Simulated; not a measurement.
Te:
```
CELL_PARAMETERS angstrom
      4.27881     0.00000     0.00000
     -2.13940     3.70556     0.00000
      0.00000     0.00000     5.92795
ATOMIC_POSITIONS crystal
  Te 0.28615 0.00000 0.33333
  Te 0.00000 0.28615 0.66667
  Te 0.71385 0.71385 0.00000
```

Relaxed with LDA. Special points in fractions of this cell's reciprocal vectors: Γ (0.000, 0.000, 0.000); M (0.500, 0.000, 0.000); K (0.333, 0.333, 0.000); A (0.000, 0.000, 0.500); L (0.500, 0.000, 0.500); H (0.333, 0.333, 0.500).

Q: List the band energies nearest the Fermi level at these points for DFT-LDA with PAW potentials.

A: In eV from the Fermi level; about four levels below and three above (degenerate sets whole), none deeper than 8.9 eV; points with the same levels are listed once.

```json
[
 {"k": "Γ", "below": "-2.65 -2.65 -1.86 -1.86 -1.23", "above": "0.97 0.97 1.65"},
 {"k": "M", "below": "-4.18 -4.02 -0.87 -0.75", "above": "0.48 0.50 2.32"},
 {"k": "K", "below": "-3.57 -3.57 -3.42 -3.40", "above": "3.04 3.04 3.23"},
 {"k": "A", "below": "-2.74 -2.74 -1.31 -0.88 -0.88", "above": "0.17 0.24 0.24"},
 {"k": "L", "below": "-3.75 -2.88 -2.63 -0.38", "above": "0.27 2.02 2.65"},
 {"k": "H", "below": "-0.91 -0.04 -0.03 -0.03", "above": "0.84 0.84 6.03"}
]
```

Space group P3_121 (trigonal Se type). The cell was relaxed with LDA under the symmetry of its start. A crystal of weakly bound chains computed without a dispersion correction: the cell and the soft elastic constants depend strongly on that. The measured gap is 0.33 eV (compiled measured gap; kind and temperature not stated; temperature not stated; as given in Manish Kothakonda, Aaron D. Kaplan, Eric B. Isaacs et al., ACS Materials Au (2022), arXiv:2208.02841), which this level misses. The Fermi level of a semimetal is unsure by some 0.05 eV on such meshes. Spin–orbit coupling is left out wherever it is not named.

Potentials: the earlier of the program's two PAW sets. The files were generated under PBE; for other functionals the program regenerates the frozen cores, and for LDA and PBEsol the local potential too.
